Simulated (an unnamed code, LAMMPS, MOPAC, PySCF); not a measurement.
**Zinc-blende InP, lattice parameter a**

Reference value: 5.858 Å (measured, static lattice: zero-point anharmonic expansion removed; as tabulated in Mejia-Rodriguez and Trickey (2018), arXiv:1807.09216).

```tsv
level (code)	value (Å)
Vashishta InP.vashishta (LAMMPS)	5.868
MNDO semi-empirical Hartree-Fock (MOPAC)	5.545
LDA (unnamed code)	5.827
PBE (unnamed code)	(withheld)
PBE-D3(BJ) (unnamed code)	(withheld)
r²SCAN-D4 (unnamed code)	5.888
Hartree–Fock (unnamed code)	(withheld)
MP2 (PySCF)	5.966 ± 0.02
CCSD(T) (PySCF)	5.991 ± 0.02
```

### Question
Fill in the missing entries.

### Answer

- PBE (unnamed code), value (Å): 5.959
- PBE-D3(BJ) (unnamed code), value (Å): 5.893
- Hartree–Fock (unnamed code), value (Å): 5.979

Errors against the reference: Vashishta InP.vashishta +0.17 %, MNDO semi-empirical Hartree-Fock (MOPAC) -5.34 %, LDA -0.53 %, PBE +1.72 %, PBE-D3(BJ) +0.60 %, r²SCAN-D4 +0.51 %, Hartree–Fock +2.07 %, MP2 +1.84 %, CCSD(T) +2.27 %.

Closest of the ranked levels: Vashishta InP.vashishta (+0.17 %). Farthest off among them: MNDO semi-empirical Hartree-Fock (MOPAC) (-5.34 %). Within 1 %: Vashishta InP.vashishta, LDA, PBE-D3(BJ), r²SCAN-D4.

A ± on a computed value is a rough bar: the spread of its extrapolation, a floor set from checks against published values, or a statistical error. The CCSD(T) value, and the MP2 it builds on, leave indium's 4d shell out of the correlation. The bars don't cover this, and it tends to make the lattice parameter too long, so these two misses aren't those of the full methods. MNDO semi-empirical Hartree-Fock (MOPAC): the method was fitted mainly to molecules. MNDO semi-empirical Hartree-Fock (MOPAC): the run uses a supercell at the zone centre in place of a k mesh. Cutoffs and k meshes differ between the levels. The unnamed code's density-functional and Hartree–Fock values are scalar-relativistic unless marked +SOC, with PAW data made under PBE.

Empirical potentials (Vashishta InP.vashishta) are fitted to chosen data: where that held the value shown, agreement is built in, and what lay outside the fit can be far off.

Differences are worked out from the printed values.
